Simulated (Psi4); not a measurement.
**TPSS/def2-TZVP run of C2H3N (acetonitrile)**

What is the vertical ionisation energy of C2H3N (acetonitrile) at TPSS/def2-TZVP? 

Program for the calculation: Psi4 1.11.

2 further runs of the same task are left out: 2 set aside as unsound or not needed.

**What was measured.**

From NIST CCCBDB, for the gas: dipole moment 3.92 D.

How close the calculation comes is told below.

### Step 1. Starting point

C2H3N: 6 atoms, total charge 0, spin state singlet. SMILES: `CC#N`. Geometry: relaxed at PBE0-D4/def2-TZVP.

Bond lengths: C1–C2 1.449 Å, C2–N3 1.149 Å, C1–H4 1.091 Å, C1–H5 1.091 Å, C1–H6 1.091 Å. Angles: C1–C2–N3 180.0°, C2–C1–H4 110.1°, C2–C1–H5 110.1°, C2–C1–H6 110.1°, H4–C1–H5 108.8°, H4–C1–H6 108.8°, H5–C1–H6 108.8°.

### Step 2. The energy at TPSS/def2-TZVP

Input file input.json:

```json
{
 "schema_name": "qcschema_input",
 "schema_version": 1,
 "molecule": {
  "schema_name": "qcschema_molecule",
  "schema_version": 2,
  "symbols": ["C", "C", "N", "H", "H", "H"],
  "geometry": [-0.53089966, 0.63362517, -0.40491162, 1.04864682, -1.25139554, 0.79988327, 2.30094943, -2.74607442, 1.75496975, 0.219435, 1.1012568, -2.2673501, -2.45101258, -0.08494319, -0.62213563, -0.58711901, 2.34751228, 0.73954432],
  "molecular_charge": 0,
  "molecular_multiplicity": 1,
  "fix_symmetry": "c1",
  "fix_com": true,
  "fix_orientation": true
 },
 "driver": "energy",
 "model": {
  "method": "tpss",
  "basis": "def2-TZVP"
 },
 "keywords": {
  "puream": true,
  "e_convergence": 1e-09,
  "d_convergence": 1e-08,
  "scf_type": "pk",
  "dft_radial_points": 99,
  "dft_spherical_points": 590
 }
}
```

Started as:

```console
$ psi4 --qcschema input.json -n 1 --memory 2200MB
```

stdout:

```text
[...]
  Running in c1 symmetry.
[...]
  Nuclear repulsion =   58.755196711164928
[...]
  Multiplicity = 1
[...]
  Nalpha       = 11
  Nbeta        = 11
[...]
    Number of basis functions: 111
[...]
   @RKS iter   1:  -132.49460154892338   -3.14373e-01   7.59849e-03 DIIS/ADIIS
[...]
   @RKS iter  11:  -132.82758235129756   -1.19371e-12   1.84724e-09 DIIS
[...]
    Orbital Energies [Eh]
    ---------------------
    Doubly Occupied:
       1A    -14.094660     2A    -10.041480     3A    -10.020324
       4A     -0.845115     5A     -0.727858     6A     -0.477648
       7A     -0.430002     8A     -0.430001     9A     -0.318117
      10A     -0.299392    11A     -0.299390
[...]
  @RKS Final Energy:  -132.82758235129756
   => Energetics <=
    Nuclear Repulsion Energy =             58.7551967111649276
    One-Electron Energy =                -294.2557486914849392
    Two-Electron Energy =                 121.5360922420671983
    DFT Exchange-Correlation Energy =     -18.8631226130447658
    Empirical Dispersion Energy =           0.0000000000000000
    VV10 Nonlocal Energy =                  0.0000000000000000
    Total Energy =                       -132.8275823512975649
[...]
 Multipole Moments:
 ------------------------------------------------------------------------------------
     Multipole            Electronic (a.u.)      Nuclear  (a.u.)        Total (a.u.)
 ------------------------------------------------------------------------------------
 L = 1.  Multiply by 2.5417464519 to convert [e a0] to [Debye]
 Dipole X            :        -17.2862523           16.3944324           -0.8918199
 Dipole Y            :         20.6296599          -19.5653173            1.0643427
 Dipole Z            :        -13.1848812           12.5046767           -0.6802045
 Magnitude           :                                                    1.5462361
[...]
```

The result, in JSON:

```text
{
 "driver": "energy",
 "model": {
  "method": "tpss",
  "basis": "def2-TZVP"
 },
 "success": true,
 "return_result": -132.82758235129756,
 "properties": {
  "calcinfo_nbasis": 111,
  "calcinfo_nmo": 111,
  "calcinfo_nalpha": 11,
  "calcinfo_nbeta": 11,
  "calcinfo_natom": 6,
  "nuclear_repulsion_energy": 58.75519671116493,
  "return_energy": -132.82758235129756,
  "scf_one_electron_energy": -294.25574869148494,
  "scf_two_electron_energy": 121.5360922420672,
  "scf_xc_energy": -18.863122613044766,
  "scf_dipole_moment": [-0.8918199095656831, 1.0643426531190912, -0.6802045042352525],
  "scf_total_energy": -132.82758235129756,
  "scf_iterations": 11
 }
}
```

Wall time 58 s (1 thread of Intel Xeon Platinum 8259CL at 2.50GHz (Skylake/Cascade Lake), shared host); peak memory 0.9 GiB.

### Step 3. The doublet cation: energy and forces at UTPSS/def2-TZVP

Input file c2h3n.py:

```python
import psi4

psi4.set_memory('2200 MB')
psi4.set_num_threads(1)
psi4.set_output_file('c2h3n.out', False)

mol = psi4.geometry("""
1 2
C     -0.53089966     0.63362517    -0.40491162
C      1.04864682    -1.25139554     0.79988327
N      2.30094943    -2.74607442     1.75496975
H      0.21943500     1.10125680    -2.26735010
H     -2.45101258    -0.08494319    -0.62213563
H     -0.58711901     2.34751228     0.73954432
units au
symmetry c1
no_reorient
no_com
""")

options = {'basis': 'def2-TZVP', 'reference': 'uks', 'puream': True, 'e_convergence': 1e-09, 'd_convergence': 1e-08, 'scf_type': 'pk', 'dft_radial_points': 99, 'dft_spherical_points': 590, 'maxiter': 100}
psi4.set_options(options)

result, w = psi4.gradient("tpss", return_wfn=True)
psi4.oeprop(w, "DIPOLE", "QUADRUPOLE", "MAYER_INDICES")
print('gradient / Eh bohr^-1')
print(result.np.round(6))
print(f'energy = {w.energy():.10f} Eh')
```

Started as:

```console
$ python c2h3n.py
```

c2h3n.out:

```text
[...]
  Running in c1 symmetry.
[...]
  Nuclear repulsion =   58.755196711164928
[...]
  Multiplicity = 2
[...]
  Nalpha       = 11
  Nbeta        = 10
[...]
    Number of basis functions: 111
[...]
   @UKS iter   1:  -132.21039598368716   -3.01670e-02   5.67468e-03 DIIS/ADIIS
[...]
   @UKS iter  27:  -132.38396953735401   -3.24007e-12   3.48157e-09 DIIS
[...]
   @S^2 Observed:                7.526783697E-01
[...]
  @UKS Final Energy:  -132.38396953735401
   => Energetics <=
    Nuclear Repulsion Energy =             58.7551967111649276
    One-Electron Energy =                -287.3563776557778056
    Two-Electron Energy =                 114.7501524741797283
    DFT Exchange-Correlation Energy =     -18.5329410669208627
    Empirical Dispersion Energy =           0.0000000000000000
    VV10 Nonlocal Energy =                  0.0000000000000000
    Total Energy =                       -132.3839695373540053
[...]
  -Total Gradient:
     Atom            X                  Y                   Z
    ------   -----------------  -----------------  -----------------
       1       -0.025297180458     0.005309590859    -0.037269966534
       2        0.091530430051    -0.107048683195     0.071392757645
       3       -0.076327287732     0.091227779644    -0.058119166313
       4       -0.001238345836     0.003460067190     0.018271967291
       5        0.012651256090     0.009635036137     0.009713978586
       6       -0.001319509448    -0.002584054203    -0.003989357005
[...]
 Multipole Moments:
 ------------------------------------------------------------------------------------
     Multipole            Electronic (a.u.)      Nuclear  (a.u.)        Total (a.u.)
 ------------------------------------------------------------------------------------
 L = 1.  Multiply by 2.5417464519 to convert [e a0] to [Debye]
 Dipole X            :        -16.3835027           16.3944324            0.0109297
 Dipole Y            :         19.5014286          -19.5653173           -0.0638887
 Dipole Z            :        -12.5330725           12.5046767           -0.0283957
 Magnitude           :                                                    0.0707640
 L = 2.  Multiply by 1.3450342976 to convert [e a0^2] to [Debye ang]
 Quadrupole XX       :        -61.2014035           51.7499887           -9.4514148
 Quadrupole XY       :         54.4995418          -55.0504466           -0.5509048
[...]
```

On the terminal:

```text
gradient / Eh bohr^-1
[[-0.025297  0.00531  -0.03727 ]
 [ 0.09153  -0.107049  0.071393]
 [-0.076327  0.091228 -0.058119]
 [-0.001238  0.00346   0.018272]
 [ 0.012651  0.009635  0.009714]
 [-0.00132  -0.002584 -0.003989]]
energy = -132.3839695374 Eh
```

Wall time 3.6 min (1 thread of Intel Xeon Platinum 8259CL at 2.50GHz (Skylake/Cascade Lake), shared host); peak memory 0.9 GiB.

### Step 4. Summary of results

Level: TPSS/def2-TZVP.

| quantity | value |
| --- | --- |
| singlet C2H3N: total energy | -132.82758 Eh |
| singlet C2H3N: dipole moment | 3.93 D |
| singlet C2H3N: HOMO energy | -8.15 eV |
| singlet C2H3N: LUMO energy | 0.00 eV |
| singlet C2H3N: HOMO–LUMO gap | 8.15 eV |
| doublet cation: total energy | -132.38397 Eh |
| doublet cation: HOMO energy (highest over α and β) | -16.52 eV |
| doublet cation: LUMO energy (lowest over α and β) | -15.92 eV |
| doublet cation: ⟨S²⟩ | 0.753 |
| doublet cation: largest force on an atom | 8.120 eV/Å |
| vertical ionisation energy (to the doublet cation) | 12.071 eV |

**Reading.** Removing an electron at fixed nuclei costs 12.07 eV (1165 kJ/mol). −ε(HOMO) before ionisation, 8.15 eV, is 3.92 eV below this ionisation energy. At TPSS/def2-TZVP: Experiment gives 3.92 D for the dipole moment (NIST CCCBDB), so the computed value is 0.01 D (0.3 %) too high.
